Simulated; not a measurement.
System: rock-salt SnTe (cubic form, which distorts at low temperature). Method: PBE-D3(BJ) (plane waves, PAW).

Numerical settings: plane-wave cutoff 500 eV, 12×12×12 k mesh, Fermi–Dirac smearing 0.05 eV, scalar-relativistic PAW data made under PBE.

Cell (relaxed at this level; an interatomic distance lies near a switch of the D3(BJ) dispersion term, which can move the cell):

```
SnTe
1.0
    0.00000     3.15455     3.15455
    3.15455     0.00000     3.15455
    3.15455     3.15455     0.00000
Sn Te
1 1
Direct
  0.00000   0.00000   0.00000
  0.50000   0.50000   0.50000
```

**Question.** Give the computed band gap, as read on the k mesh.

**Answer.** 
- band gap = 0.08 eV (on the 12×12×12 mesh, so an upper bound: near L the bands may come closer or touch between mesh points; also under three smearing widths, so not firm)

Measured, for comparison: band gap 0.3 eV (4 K, zero-point motion not removed, bulk gap, ARPES or transport; rounded; as tabulated in Ando (2013), arXiv:1304.5693).

Note: symmetry holds this phase in the static calculation, where it need not be a minimum.

Spin–orbit coupling is not included; with these elements it can move the gap by several tenths of an eV or more.

Static lattice: no zero-point or thermal effects.

The program is a first-principles code.
